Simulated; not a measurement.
fcc Au, treated with PBE (PAW).

Run with plane-wave cutoff 520 eV, 28×28×28 k mesh, Fermi–Dirac smearing of a width set by the program, scalar-relativistic PAW data made under PBE.

Cell (relaxed at this level):

Au has the cubic space group Fm-3m (No. 225), the fcc (Cu type) structure, Pearson symbol cF4. Conventional cell: a = b = c = 4.1583 Å, α = β = γ = 90.00°. Au on 4a sees 12 Au at 2.940 Å (cuboctahedral). (Neighbours: up to the widest gap in distance over summed covalent radii, below 1.35, at either atom.)
(The calculation used a cell of 1 atom; values per cell refer to that cell.)

Q: Give the computed Poisson ratio, elastic constant C12, Voigt–Reuss–Hill bulk modulus, elastic constant C11, Voigt–Reuss–Hill shear modulus (Hill average) and elastic constant C44.

A: 
* **Poisson ratio**: 0.427
* **elastic constant C12**: 131 GPa
* **Voigt–Reuss–Hill bulk modulus**: 139 GPa
* **elastic constant C11**: 157 GPa
* **Voigt–Reuss–Hill shear modulus (Hill average)**: 21.5 GPa
* **elastic constant C44**: 30.3 GPa

Measured, for comparison: elastic constant C12 170 GPa, elastic constant C11 202 GPa, elastic constant C44 45.4 GPa (0 K, extrapolated to 0 K; zero-point effects included; as tabulated in Malica and Corso (2021), arXiv:2109.00459). Computed (rounded) less measured: elastic constant C12 -23 %, elastic constant C11 -22 %, elastic constant C44 -33 %.

Elastic constants are with the ions relaxed.

Spin–orbit coupling is not included; it can shift volumes and moduli of such heavy elements.

The computed numbers hold no vibrational or temperature effects.

Cost on a shared machine: around 8 core-minutes (rough).
